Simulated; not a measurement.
### Question
Li₂O (anti-fluorite, Fm-3m) is relaxed with LDA (plane waves, PAW). What lattice parameters of the conventional cell result?

### Answer
a = 4.494 Å.

### Question
Is it a metal or does it have a gap at this level?

### Answer
A gap of 4.96 eV, indirect.

Measured, for comparison: gap (eV) 8.00 [temperature not stated; as given in arXiv:1807.05623] against 4.96; a (Å) 4.573 [0 K or low temperature; as given in Alok Shukla, Michael Dolg, Peter Fulde et al., The Journal of Chemical Physics (1998), arXiv:cond-mat/9803380] against 4.494. The calculation is for a static lattice.

The LDA relaxation kept the symmetry of its start.

Potentials: the later of the program's two PAW sets.
